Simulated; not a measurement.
Bulk crystal (Ba2Bi3) after relaxation:

```xyz
5
Lattice="-2.4252 3.9900 5.1346 2.4252 -3.9900 5.1346 2.4252 3.9900 -5.1346" Properties=species:S:1:pos:R:3 pbc="T T T"
Ba    0.0000    3.9900    2.2899
Ba    2.4252    0.0000    2.8447
Bi    0.0000    0.0000    0.0000
Bi    0.0000    1.6374    5.1346
Bi    2.4252    2.3526    0.0000
```

Miller indices refer to the conventional cell of Immm (No. 71), a = 4.850 Å, b = 7.980 Å, c = 10.269 Å, α = 90.00°, β = 90.00°, γ = 90.00°.

The (110) slab of 9 planes, 8.3 Å thick with 15 Å of vacuum as cut; outer planes Bi (top) and Bi (bottom).

The calculation used an electronic-structure code, DFT PBE, scalar-relativistic, plane waves, PAW. Plane waves to 420 eV, a k mesh through Γ of 5×5×1 on the computed 11-atom cell and Gaussian smearing (0.10 eV); no spin polarisation. A dipole correction removes the field between periodic images along c.

The slab isn't stoichiometric (Ba4Bi7), so its surface energy depends on the chemical potentials; it is given with the excess atoms taken from the element's standard state, a limit at which the compound may itself be unstable, so the figure can be too low. The slab's middle planes relax by over 3 % too, so it holds no bulk-like region. 

Results for the relaxed slab:

For the relaxed slab, the surface energy with the excess atoms taken from the elements is 0.36 J/m². The work function is 4.04 eV.

Relaxation lowers the energy by 0.124 J/m² a face; the largest move is 0.510 Å.

```tsv
plane (bottom to top)	atoms	spacing to next, bulk (Å)	relaxed (Å)	change (%)
1	Bi	0.850	0.692	-18.7
2	Bi	1.222	1.106	-9.5
3	Ba2	1.222	1.135	-7.1
4	Bi	0.850	0.958	+12.6
5	Bi	0.850	0.958	+12.6
6	Bi	1.222	1.135	-7.1
7	Ba2	1.222	1.106	-9.5
8	Bi	0.850	0.692	-18.7
9	Bi
```

Spin-orbit coupling is left out, which matters for the bands of heavy elements.

Run times: 6 of the runs behind this took 3.5 s to 14 min of wall time each (median 79 s), on one thread of Intel Xeon at 2.5 GHz (Skylake/Cascade Lake), where recorded. For example: PBE single point (2 runs, 5 to 11 atoms), 35 s to 2 min each; PBE cell relaxation (5 atoms), 12 min; PBE relaxation (11 atoms), 14 min. Each time covers all that its run computed. Some hosts were shared with other jobs. The program was a development build.
